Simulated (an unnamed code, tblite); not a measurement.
# The cluster Mg₂O: which spin state is lowest

Aim: set other spin states of the cluster Mg₂O against its singlet, on many levels of theory.

The runs use the unnamed code, Gaussian basis; as each input shows.

Levels to be run: triplet, relaxed (GFN1-xTB, GFN2-xTB, PBE0-D4/def2-TZVP, PBE-D4/def2-TZVP, r2SCAN-D4/def2-TZVP, HSE06-D4/def2-TZVP, LC-ωPBE/def2-TZVP, revPBE-D4/def2-TZVP, B97M-V/def2-TZVP, B3LYP-D4/def2-TZVP, HF/STO-3G, CCSD(T)/def2-TZVPP, MP2/def2-TZVP, RPA/def2-TZVP); quintet, relaxed (GFN1-xTB, GFN2-xTB, PBE0-D4/def2-TZVP, PBE-D4/def2-TZVP, r2SCAN-D4/def2-TZVP, HSE06-D4/def2-TZVP, LC-ωPBE/def2-TZVP, revPBE-D4/def2-TZVP, B97M-V/def2-TZVP, B3LYP-D4/def2-TZVP, HF/STO-3G, CCSD(T)/def2-TZVPP, MP2/def2-TZVP, RPA/def2-TZVP); broken-symmetry singlet, at the geometry of the singlet (PBE0-D4/def2-TZVP, PBE-D4/def2-TZVP, r2SCAN-D4/def2-TZVP); the singlet's energies come from earlier runs.

1 further run of the same task is left out (set aside as unsound or not needed).

**1. The relaxed structure**

The geometry is that of the singlet, from an earlier relaxation (B3LYP-D4/def2-TZVP). At that level it is the lowest of the isomers that a small search found.

3 atoms, charge 0, spin multiplicity 1.

Atoms are counted from 1 here; the program's logs count them from 0.

Bond lengths: Mg1–O3 1.805 Å, Mg2–O3 1.805 Å. Angles: Mg1–O3–Mg2 180.0°.

**2. Relaxing the triplet**

File in.yaml:

```yaml
crystal:
  periodic: [false, false, false]
  atoms:
    - {symbol: Mg, position_ang: [0.897717, 0.824543, 1.331659]}
    - {symbol: Mg, position_ang: [-0.897828, -0.824520, -1.331594]}
    - {symbol: O, position_ang: [0.000121, -0.000024, -0.000065]}
basis:
  gaussian: {orbitals: def2-TZVP}
magnetization: {spin_polarized: true, initial_magnetization: 2}
hamiltonian: {xc: {name: B3LYP}, dispersion: d4}
scf: {omitted_lower_state_checks: [starts]}
output: {orbitals: {seedname: orbitals}}
relax: {f_tol: 0.02, max_steps: 100}
```

The run is started by

```sh
> dft run in.yaml --threads 2 --pin off --events-out ev --progress --plain --max-ram 22528MiB --backend cpu
```

Standard output, shortened:

```text
Functional definition: B3LYP
  name "B3LYP"
  cite "Stephens, Devlin, Chabalowski & Frisch, J. Phys. Chem. 98, 11623 (1994) doi:10.1021/j100096a001"
  cite "Becke, Phys. Rev. A 38, 3098 (1988) doi:10.1103/PhysRevA.38.3098"
  cite "Lee, Yang & Parr, Phys. Rev. B 37, 785 (1988) doi:10.1103/PhysRevB.37.785"
  cite "Vosko, Wilk & Nusair, Can. J. Phys. 58, 1200 (1980) doi:10.1139/p80-159"
[...]
727 factors; their error is unknown
[...]
mean field -12938.38320118 eV, -475.4768126923 hartree, gradient 8.7e-6 eV, S^2 2.001086; 0 other end points of the search recorded, 0 dependent functions left out
[...]
reference -12938.38339328 eV, -475.4768197517 hartree; 17, 15 occupied and 78, 80 virtual orbitals, 727 factors
[...]
727 factors; their error is unknown
mean field -12938.38322430 eV, -475.4768135420 hartree, gradient 2.9e-5 eV, S^2 2.001084; 0 other end points of the search recorded, 0 dependent functions left out
[...]
reference -12938.38341638 eV, -475.4768206006 hartree; 17, 15 occupied and 78, 80 virtual orbitals, 727 factors
Total energy: -12938.54558646 eV, -475.4827802411 hartree
Atom 0 at     0.897401     0.824248     1.331182 Å, force    -0.007241    -0.006681    -0.010796 eV/Å
Atom 1 at    -0.897504    -0.824227    -1.331121 Å, force     0.007296     0.006670     0.010766 eV/Å
Atom 2 at     0.000114    -0.000023    -0.000061 Å, force    -0.000055     0.000011     0.000030 eV/Å
Dipole moment:    -0.000064     0.000013     0.000035 e Å
Checks for a lower state left out: starts
```

Wall time 3.2 s (2 threads of AMD EPYC 7R13, shared host).

Step by step:

```csv
step,energy from step 1 (eV),largest force component (eV/Å)
1,0.0000,0.0204
2,0.0000,0.0108
```

Close pairs (by a distance rule), those that changed most:

```csv
bond,before (Å),after (Å),change (Å)
Mg1–O3,1.805,1.805,-0.001
Mg2–O3,1.805,1.805,-0.001
```

**3. Triplet, GFN1-xTB**

Tight binding, by tblite at 300 K electronic temperature and without a spin-polarisation term:

```python
tblite.interface.Calculator('GFN1-xTB', numbers, positions, charge=0, uhf=2).singlepoint()
```

Energy -165.2712 eV.

**4. Triplet, GFN2-xTB**

Tight binding, by tblite at 300 K electronic temperature and without a spin-polarisation term:

```python
tblite.interface.Calculator('GFN2-xTB', numbers, positions, charge=0, uhf=2).singlepoint()
```

Energy -139.2929 eV.

**5. Triplet, PBE0-D4/def2-TZVP**

start.molden holds the orbitals of an earlier run on this state, given as this run's starting guess.

File in.yaml:

```yaml
crystal:
  periodic: [false, false, false]
  atoms:
    - {symbol: Mg, position_ang: [0.897401, 0.824248, 1.331182]}
    - {symbol: Mg, position_ang: [-0.897504, -0.824227, -1.331121]}
    - {symbol: O, position_ang: [0.000114, -0.000023, -0.000061]}
basis:
  gaussian: {orbitals: def2-TZVP, initial_orbitals: start.molden}
magnetization: {spin_polarized: true, initial_magnetization: 2}
hamiltonian: {xc: pbe0, dispersion: d4}
output: {orbitals: {seedname: orbitals}}
```

The command is unchanged.

Standard output, shortened:

```text
Functional definition: PBE0
  name "PBE0"
  cite "Adamo & Barone, J. Chem. Phys. 110, 6158 (1999) doi:10.1063/1.478522"
  cite "Perdew, Burke & Ernzerhof, Phys. Rev. Lett. 77, 3865 (1996) doi:10.1103/PhysRevLett.77.3865"
  parent pbe
[...]
727 factors; their error is unknown
[...]
mean field -12929.28293212 eV, -475.1423839728 hartree, gradient 8.1e-6 eV, S^2 2.001497; 1 other end points of the search recorded, 0 dependent functions left out
reference -12929.28296179 eV, -475.1423850631 hartree; 17, 15 occupied and 78, 80 virtual orbitals, 727 factors
Total energy: -12929.36495993 eV, -475.1453984389 hartree
```

It took 1.7 s on 2 threads of AMD EPYC 7R13, shared host.

HOMO -4.70 eV, LUMO -2.38 eV (over both spins); ⟨S²⟩ 2.001 (pure: 2.00).

**6. Triplet, PBE-D4/def2-TZVP**

Changes to in.yaml since step 5:

```diff
@@ -9,3 +9,4 @@
 magnetization: {spin_polarized: true, initial_magnetization: 2}
-hamiltonian: {xc: pbe0, dispersion: d4}
+hamiltonian: {xc: pbe, dispersion: d4}
+scf: {omitted_lower_state_checks: [starts]}
 output: {orbitals: {seedname: orbitals}}
```

Launched as before.

Standard output, shortened:

```text
Functional definition: PBE
  name "PBE"
  cite "Perdew, Burke & Ernzerhof, Phys. Rev. Lett. 77, 3865 (1996) doi:10.1103/PhysRevLett.77.3865"
  parent pbe
[...]
727 factors; their error is unknown
[...]
mean field -12928.42662985 eV, -475.1109154447 hartree, gradient 1.7e-5 eV, S^2 2.001514; 0 other end points of the search recorded, 0 dependent functions left out
reference -12928.42666895 eV, -475.1109168814 hartree; 17, 15 occupied and 78, 80 virtual orbitals, 727 factors
Total energy: -12928.52315535 eV, -475.1144626914 hartree
Checks for a lower state left out: starts
```

Wall time 0.85 s (2 threads of AMD EPYC 7R13, shared host).

From the report: HOMO -3.90 eV, LUMO -3.19 eV (over both spins); ⟨S²⟩ 2.002 (pure: 2.00).

**7. Triplet, r2SCAN-D4/def2-TZVP**

Changes to in.yaml since step 6:

```diff
@@ -9,3 +9,3 @@
 magnetization: {spin_polarized: true, initial_magnetization: 2}
-hamiltonian: {xc: pbe, dispersion: d4}
+hamiltonian: {xc: r2scan, dispersion: d4}
 scf: {omitted_lower_state_checks: [starts]}
```

The command is unchanged.

Standard output, shortened:

```text
Functional definition: r2SCAN
  name "r2SCAN"
  cite "Furness, Kaplan, Ning, Perdew & Sun, J. Phys. Chem. Lett. 11, 8208 (2020) doi:10.1021/acs.jpclett.0c02405"
  cite "Furness, Kaplan, Ning, Perdew & Sun, J. Phys. Chem. Lett. 11, 9248 (2020) doi:10.1021/acs.jpclett.0c03077"
  parent r2scan
[...]
727 factors; their error is unknown
[...]
mean field -12934.94031938 eV, -475.3502891199 hartree, gradient 2.5e-5 eV, S^2 2.002495; 0 other end points of the search recorded, 0 dependent functions left out
reference -12934.94034149 eV, -475.3502899322 hartree; 17, 15 occupied and 78, 80 virtual orbitals, 727 factors
Total energy: -12934.95925891 eV, -475.3509851347 hartree
Checks for a lower state left out: starts
```

Wall time 2 s (2 threads of AMD EPYC 7R13, shared host).

From the report: HOMO -4.06 eV, LUMO -2.81 eV (over both spins); ⟨S²⟩ 2.002 (pure: 2.00).

**8. Triplet, HSE06-D4/def2-TZVP**

Changes to in.yaml since step 7:

```diff
@@ -9,3 +9,3 @@
 magnetization: {spin_polarized: true, initial_magnetization: 2}
-hamiltonian: {xc: r2scan, dispersion: d4}
+hamiltonian: {xc: hse06, dispersion: d4}
 scf: {omitted_lower_state_checks: [starts]}
```

The command is unchanged.

Standard output, shortened:

```text
Functional definition: HSE06
  name "HSE06"
  cite "Heyd, Scuseria & Ernzerhof, J. Chem. Phys. 118, 8207 (2003) doi:10.1063/1.1564060"
  cite "Krukau, Vydrov, Izmaylov & Scuseria, J. Chem. Phys. 125, 224106 (2006) doi:10.1063/1.2404663"
  cite "Heyd & Scuseria, J. Chem. Phys. 120, 7274 (2004) doi:10.1063/1.1668634"
  cite "Ernzerhof & Perdew, J. Chem. Phys. 109, 3313 (1998) doi:10.1063/1.476928"
[...]
727 factors; their error is unknown
64 factors; integrals over basis functions are off by at most 3.1e-5 eV
[...]
mean field -12928.89075377 eV, -475.1279716843 hartree, gradient 1.5e-5 eV, S^2 2.001484; 0 other end points of the search recorded, 0 dependent functions left out
reference -12928.89079329 eV, -475.1279731366 hartree; 17, 15 occupied and 78, 80 virtual orbitals, 727 factors
Total energy: -12928.96921806 eV, -475.1308551937 hartree
Checks for a lower state left out: starts
```

Wall time 1.2 s (2 threads of AMD EPYC 7R13, shared host).

HOMO -4.31 eV, LUMO -2.73 eV (over both spins); ⟨S²⟩ 2.001 (pure: 2.00).

**9. Triplet, LC-ωPBE/def2-TZVP**

Changes to in.yaml since step 8:

```diff
@@ -9,3 +9,3 @@
 magnetization: {spin_polarized: true, initial_magnetization: 2}
-hamiltonian: {xc: hse06, dispersion: d4}
+hamiltonian: {xc: {name: LC-wPBE}}
 scf: {omitted_lower_state_checks: [starts]}
```

Same command.

Standard output, shortened:

```text
Functional definition: LC-wPBE
  name "LC-wPBE"
  cite "Vydrov & Scuseria, J. Chem. Phys. 125, 234109 (2006) doi:10.1063/1.2409292"
  cite "Heyd & Scuseria, J. Chem. Phys. 120, 7274 (2004) doi:10.1063/1.1668634"
  cite "Ernzerhof & Perdew, J. Chem. Phys. 109, 3313 (1998) doi:10.1063/1.476928"
  cite "Perdew, Burke & Ernzerhof, Phys. Rev. Lett. 77, 3865 (1996) doi:10.1103/PhysRevLett.77.3865"
  parent pbe
[...]
727 factors; their error is unknown
261 factors; integrals over basis functions are off by at most 2.9e-5 eV
[...]
mean field -12931.75689136 eV, -475.2333002980 hartree, gradient 2.7e-5 eV, S^2 2.001493; 0 other end points of the search recorded, 0 dependent functions left out
reference -12931.75689137 eV, -475.2333002982 hartree; 17, 15 occupied and 78, 80 virtual orbitals, 727 factors
Total energy: -12931.75689137 eV, -475.2333002982 hartree
Checks for a lower state left out: starts
```

Run time: 1.3 s. Hardware: 2 threads of AMD EPYC 7R13, shared host.

Report: HOMO -6.87 eV, LUMO -0.58 eV (over both spins); ⟨S²⟩ 2.001 (pure: 2.00).

**10. Triplet, revPBE-D4/def2-TZVP**

Changes to in.yaml since step 9:

```diff
@@ -9,3 +9,3 @@
 magnetization: {spin_polarized: true, initial_magnetization: 2}
-hamiltonian: {xc: {name: LC-wPBE}}
+hamiltonian: {xc: {name: revPBE}, dispersion: d4}
 scf: {omitted_lower_state_checks: [starts]}
```

The command is unchanged.

Standard output, shortened:

```text
Functional definition: revPBE
  name "revPBE"
  cite "Zhang & Yang, Phys. Rev. Lett. 80, 890 (1998) doi:10.1103/PhysRevLett.80.890"
  cite "Perdew, Burke & Ernzerhof, Phys. Rev. Lett. 77, 3865 (1996) doi:10.1103/PhysRevLett.77.3865"
[...]
727 factors; their error is unknown
[...]
mean field -12934.16533466 eV, -475.3218089567 hartree, gradient 2.5e-5 eV, S^2 2.001464; 0 other end points of the search recorded, 0 dependent functions left out
reference -12934.16538318 eV, -475.3218107395 hartree; 17, 15 occupied and 78, 80 virtual orbitals, 727 factors
Total energy: -12934.40191774 eV, -475.3305032243 hartree
Checks for a lower state left out: starts
```

Run time: 0.86 s. Hardware: 2 threads of AMD EPYC 7R13, shared host.

From the report: HOMO -3.88 eV, LUMO -3.17 eV (over both spins); ⟨S²⟩ 2.001 (pure: 2.00).

**11. Triplet, B97M-V/def2-TZVP**

Changes to in.yaml since step 10:

```diff
@@ -9,3 +9,3 @@
 magnetization: {spin_polarized: true, initial_magnetization: 2}
-hamiltonian: {xc: {name: revPBE}, dispersion: d4}
+hamiltonian: {xc: {name: B97M-V}}
 scf: {omitted_lower_state_checks: [starts]}
```

The command is unchanged.

Standard output, shortened:

```text
Functional definition: B97M-V
  name "B97M-V"
  cite "Mardirossian & Head-Gordon, J. Chem. Phys. 142, 074111 (2015) doi:10.1063/1.4907719"
  cite "Becke, J. Chem. Phys. 107, 8554 (1997) doi:10.1063/1.475007"
  cite "Vydrov & Van Voorhis, J. Chem. Phys. 133, 244103 (2010) doi:10.1063/1.3521275"
  # Of w^i u^j: cxij and so on, Table III.
[...]
  gx(w, u) = cx00 + cx01*u + cx02*u^2 + (cx10 + cx11*u)*w
[...]
      + integral(e_c_pw_mod_opposite_spin*gos(b97_w_opposite, b97_u_opposite)) + vv10(b, c)
[...]
727 factors; their error is unknown
[...]
mean field -12934.00188736 eV, -475.3158023791 hartree, gradient 7.6e-5 eV, S^2 2.000943; 0 other end points of the search recorded, 0 dependent functions left out
reference -12934.00194327 eV, -475.3158044338 hartree; 17, 15 occupied and 78, 80 virtual orbitals, 727 factors
Total energy: -12934.00194327 eV, -475.3158044338 hartree
Checks for a lower state left out: starts
```

It took 3 s on 2 threads of AMD EPYC 7R13, shared host.

HOMO -3.68 eV, LUMO -4.02 eV (over both spins; with the spin held, an empty level of the minority spin lies below the top filled one); ⟨S²⟩ 2.001 (pure: 2.00).

**12. Triplet, B3LYP-D4/def2-TZVP**

Changes to in.yaml since step 11:

```diff
@@ -9,3 +9,3 @@
 magnetization: {spin_polarized: true, initial_magnetization: 2}
-hamiltonian: {xc: {name: B97M-V}}
+hamiltonian: {xc: {name: B3LYP}, dispersion: d4}
 scf: {omitted_lower_state_checks: [starts]}
```

The command is unchanged.

Standard output, shortened:

```text
Functional definition: B3LYP
  name "B3LYP"
  cite "Stephens, Devlin, Chabalowski & Frisch, J. Phys. Chem. 98, 11623 (1994) doi:10.1021/j100096a001"
  cite "Becke, Phys. Rev. A 38, 3098 (1988) doi:10.1103/PhysRevA.38.3098"
  cite "Lee, Yang & Parr, Phys. Rev. B 37, 785 (1988) doi:10.1103/PhysRevB.37.785"
  cite "Vosko, Wilk & Nusair, Can. J. Phys. 58, 1200 (1980) doi:10.1139/p80-159"
[...]
727 factors; their error is unknown
[...]
mean field -12938.38322431 eV, -475.4768135422 hartree, gradient 1.3e-5 eV, S^2 2.001084; 0 other end points of the search recorded, 0 dependent functions left out
reference -12938.38341638 eV, -475.4768206009 hartree; 17, 15 occupied and 78, 80 virtual orbitals, 727 factors
Total energy: -12938.54558647 eV, -475.4827802415 hartree
Checks for a lower state left out: starts
```

It took 1.4 s on 2 threads of AMD EPYC 7R13, shared host.

From the report: HOMO -4.49 eV, LUMO -2.74 eV (over both spins); ⟨S²⟩ 2.001 (pure: 2.00).

**13. Triplet, HF/STO-3G**

Changes to in.yaml since step 12:

```diff
@@ -7,5 +7,5 @@
 basis:
-  gaussian: {orbitals: def2-TZVP, initial_orbitals: start.molden}
+  gaussian: {orbitals: STO-3G}
 magnetization: {spin_polarized: true, initial_magnetization: 2}
-hamiltonian: {xc: {name: B3LYP}, dispersion: d4}
+hamiltonian: {xc: hf}
 scf: {omitted_lower_state_checks: [starts]}
```

Launched as before.

Standard output, shortened:

```text
Functional definition: HF
  name "HF"
  cite "Fock, Z. Phys. 61, 126 (1930) doi:10.1007/BF01340294"
  parent pbe
[...]
241 factors; integrals over basis functions are off by at most 2.8e-4 eV
[...]
mean field -12732.53798641 eV, -467.9121405764 hartree, gradient 1.0e-5 eV, S^2 2.008121; 0 other end points of the search recorded, 0 dependent functions left out
reference -12732.53798641 eV, -467.9121405764 hartree; 17, 15 occupied and 6, 8 virtual orbitals, 241 factors
Total energy: -12732.53798641 eV, -467.9121405764 hartree
Checks for a lower state left out: starts
```

It took 0.1 s on 2 threads of AMD EPYC 7R13, shared host.

From the report: HOMO -0.23 eV, LUMO 9.85 eV (over both spins); ⟨S²⟩ 2.008 (pure: 2.00).

(Continued in part 2 of 3.)
